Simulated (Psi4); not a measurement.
**NH (imidogen): UCCSD(T)/cc-pV5Z (sweep point 4)**

What is the vertical ionisation energy of NH (imidogen) at UCCSD(T)/cc-pV5Z (sweep point 4)? 

The results are computed with Psi4 1.11.

**Experimental background.**

Q: What is the bond length?
A: The isotope-independent Born–Oppenheimer equilibrium distance is 103.606721 ± 0.000013 pm, derived from a Dunham analysis of rotational and ro-vibrational data for NH, ¹⁵NH, ND and ¹⁵ND [1].

Q: What are the rotational constants of ¹⁵ND?
A: Millimetre and submillimetre-wave spectroscopy of a discharge in ¹⁵N₂, D₂ and argon, in a cell cooled by liquid nitrogen, gives B₀ = 261083.4809 ± 0.0096 MHz and B₁ = 253597.797 ± 0.024 MHz, with 1σ statistical errors [1]. Zero-point motion places B₀ about 1.4 % below the equilibrium constant, as half the step from B₀ to B₁ shows.

Q: How large is the spin-spin splitting?
A: For ¹⁵ND in v = 0, the same spectra give the electron spin-spin parameter λ₀ = 27544.852 ± 0.022 MHz [1]; the zero-field splitting D is 2λ.

Q: What are the hyperfine constants?
A: In v = 0 of ¹⁵ND, the Fermi contact constants b_F are −26.519 ± 0.020 MHz for ¹⁵N and −10.062 ± 0.021 MHz for D, and the dipolar constants c are 95.154 ± 0.056 MHz and 14.236 ± 0.078 MHz [1]. The deuterium quadrupole coupling eQq is 0.271 ± 0.093 MHz [1], so its 1σ error is about a third of the value.

Q: Where does NH emit?
A: A peak at 336.0 nm in the optical emission of an Ar/H₂/N₂ hollow cathode discharge is attributed, with reference to earlier work, to the A ³Π–X ³Σ⁻ band [2]. It is the position of an emission band, not a vertical excitation energy.

Sources

[1] "The rotational spectrum of $^{15}$ND. Isotopic-independent Dunham-type analysis of the imidogen radical" (2018, arXiv:1811.02370)
[2] "Generation of Ammonia in a Pulsed Hollow Cathode Discharge Operated in an Ar/H2/N2 Gas Mixture Detected by Fourier Transform Infrared" (2024, doi:10.1021/acssuschemeng.4c08054)

This is context; the session makes no direct comparison.

## Step 1: The structure to begin with

NH has 2 atoms, charge 0, and is taken as a triplet. As SMILES, `[NH]`. The bond length is the measured one.

Bond lengths: N1–H2 1.036 Å.

## Step 2: A single-point energy at UCCSD(T)/cc-pV5Z (sweep point 4)

Contents of calc.in:

```
memory 1600 mb

molecule geom {
  0 3
  N      0.000000     0.000000     0.000000
  H      0.000000     0.000000     1.036210
  symmetry c1
}

set reference uhf
set puream true
set scf_type pk
set num_frozen_docc 1
set maxiter 150

energy_value, wavefunction = energy("ccsd(t)/cc-pV5Z", return_wfn=True)
print_variables()
```

Started as:

```sh
$ psi4 -i calc.in -o calc.out -n 1
```

calc.out:

```text
[...]
  Running in c1 symmetry.
[...]
  Nuclear repulsion =    3.574797072687969
[...]
  Multiplicity = 3
[...]
  Nalpha       = 5
  Nbeta        = 3
[...]
    Number of basis functions: 146
[...]
   @UHF iter   1:   -54.96634124506146   -8.99839e-01   1.17446e-03 DIIS/ADIIS
[...]
   @UHF iter  11:   -54.98617334683381   -2.18279e-11   3.71737e-09 DIIS
[...]
   @S^2 Observed:                2.016521100E+00
[...]
    Orbital Energies [Eh]
    ---------------------
    Alpha Occupied:
       1A    -15.637864     2A     -1.172828     3A     -0.586329
       4A     -0.546712     5A     -0.546712
    Alpha Virtual:
       6A      0.095352     7A      0.289085     8A      0.289085
       9A      0.289659    10A      0.358485    11A      0.455111
      12A      0.540636    13A      0.540636    14A      0.732755
      15A      0.732755    16A      0.812691    17A      0.878372
      18A      0.930034    19A      0.930034    20A      1.191048
      21A      1.212443    22A      1.212443    23A      1.313046
      24A      1.568456    25A      1.568456    26A      1.769947
[...]
  @UHF Final Energy:   -54.98617334683381
   => Energetics <=
    Nuclear Repulsion Energy =              3.5747970726879688
    One-Electron Energy =                 -81.6252394777506396
    Two-Electron Energy =                  23.0642690582288594
    Total Energy =                        -54.9861733468338088
  UHF NO Occupations:
  HONO-2 :    3  A 1.9938114
  HONO-1 :    4  A 1.0000000
[...]
 Multipole Moments:
 ------------------------------------------------------------------------------------
     Multipole            Electronic (a.u.)      Nuclear  (a.u.)        Total (a.u.)
 ------------------------------------------------------------------------------------
 L = 1.  Multiply by 2.5417464519 to convert [e a0] to [Debye]
 Dipole X            :          0.0000000            0.0000000            0.0000000
 Dipole Y            :         -0.0000000            0.0000000           -0.0000000
 Dipole Z            :         -0.2596046            0.9063969            0.6467924
 Magnitude           :                                                    0.6467924
[...]
      * MP2 total energy                      =  -55.138184910031718
[...]
      * CCSD total energy                     =  -55.154249558680640
[...]
      * CCSD(T) total energy                     =  -55.158965166877664
[...]
```

Wall time 3.8 min (1 thread of Intel Xeon Platinum 8259CL at 2.50GHz (Skylake/Cascade Lake), shared host); peak memory 1.8 GiB.

## Step 3: The doublet cation

Contents of input.dat:

```
memory 1600 mb

molecule {
  1 2
  N      0.000000     0.000000     0.000000
  H      0.000000     0.000000     1.036210
  symmetry c1
}

set globals {
  reference       uhf
  puream          true
  scf_type        pk
  num_frozen_docc 1
  maxiter         150
}

energy('ccsd(t)/cc-pV5Z')
```

Started as:

```sh
$ psi4 input.dat output.dat -n 1
```

output.dat:

```text
[...]
  Running in c1 symmetry.
[...]
  Nuclear repulsion =    3.574797072687969
[...]
  Multiplicity = 2
[...]
  Nalpha       = 4
  Nbeta        = 3
[...]
    Number of basis functions: 146
[...]
   @UHF iter   1:   -54.43415808281323   -3.67656e-01   2.44299e-03 DIIS/ADIIS
[...]
   @UHF iter  10:   -54.51401438948535   -1.09495e-11   5.39105e-09 DIIS
[...]
   @S^2 Observed:                7.567186816E-01
[...]
    Orbital Energies [Eh]
    ---------------------
    Alpha Occupied:
       1A    -16.208757     2A     -1.589734     3A     -1.051572
       4A     -1.040170
    Alpha Virtual:
       5A     -0.410446     6A     -0.151828     7A      0.016103
       8A      0.038903     9A      0.043764    10A      0.044895
      11A      0.173478    12A      0.232300    13A      0.234823
      14A      0.396733    15A      0.397384    16A      0.513357
      17A      0.568905    18A      0.614752    19A      0.615402
      20A      0.827170    21A      0.834604    22A      0.878331
      23A      0.980474    24A      1.212345    25A      1.212410
[...]
  @UHF Final Energy:   -54.51401438948535
   => Energetics <=
    Nuclear Repulsion Energy =              3.5747970726879688
    One-Electron Energy =                 -77.6535361650084326
    Two-Electron Energy =                  19.5647247028351146
    Total Energy =                        -54.5140143894853466
  UHF NO Occupations:
  HONO-2 :    2  A 1.9994572
  HONO-1 :    3  A 1.9971813
[...]
 Multipole Moments:
 ------------------------------------------------------------------------------------
     Multipole            Electronic (a.u.)      Nuclear  (a.u.)        Total (a.u.)
 ------------------------------------------------------------------------------------
 L = 1.  Multiply by 2.5417464519 to convert [e a0] to [Debye]
 Dipole X            :          0.0000000            0.0000000            0.0000000
 Dipole Y            :          0.0000000            0.0000000            0.0000000
 Dipole Z            :         -0.0920656            0.9063969            0.8143314
 Magnitude           :                                                    0.8143314
[...]
      * MP2 total energy                      =  -54.637368845553951
[...]
      * CCSD total energy                     =  -54.660398379102247
[...]
      * CCSD(T) total energy                     =  -54.663835892100572
[...]
```

Run time: 3.5 min. Hardware: 1 thread of Intel Xeon Platinum 8259CL at 2.50GHz (Skylake/Cascade Lake), shared host; peak memory 1.8 GiB.

## Step 4: What came out

Level: UCCSD(T)/cc-pV5Z (sweep point 4), 1 core orbital frozen.

| quantity | value |
| --- | --- |
| triplet NH: total energy | -55.15897 Eh |
| triplet NH: HOMO energy (Hartree–Fock orbitals) (highest over α and β) | -13.83 eV |
| triplet NH: LUMO energy (Hartree–Fock orbitals) (lowest over α and β) | 2.59 eV |
| triplet NH: correlation energy (1 core orbital frozen) | -172.8 mEh |
| triplet NH: (T) correction | -4.72 mEh |
| triplet NH: ⟨S²⟩ of the reference determinant | 2.017 |
| triplet NH: T1 diagnostic | 0.016 |
| doublet cation: total energy | -54.66384 Eh |
| doublet cation: HOMO energy (Hartree–Fock orbitals) (highest over α and β) | -27.44 eV |
| doublet cation: LUMO energy (Hartree–Fock orbitals) (lowest over α and β) | -11.17 eV |
| doublet cation: correlation energy (1 core orbital frozen) | -149.8 mEh |
| doublet cation: (T) correction | -3.44 mEh |
| doublet cation: ⟨S²⟩ of the reference determinant | 0.757 |
| doublet cation: T1 diagnostic | 0.012 |
| vertical ionisation energy (to the doublet cation) | 13.473 eV |

In words: Removing an electron at fixed nuclei costs 13.47 eV (1300 kJ/mol). The triples (triplet NH) make up 2.7 % of the correlation energy. The triples (doublet cation) make up 2.3 % of the correlation energy.
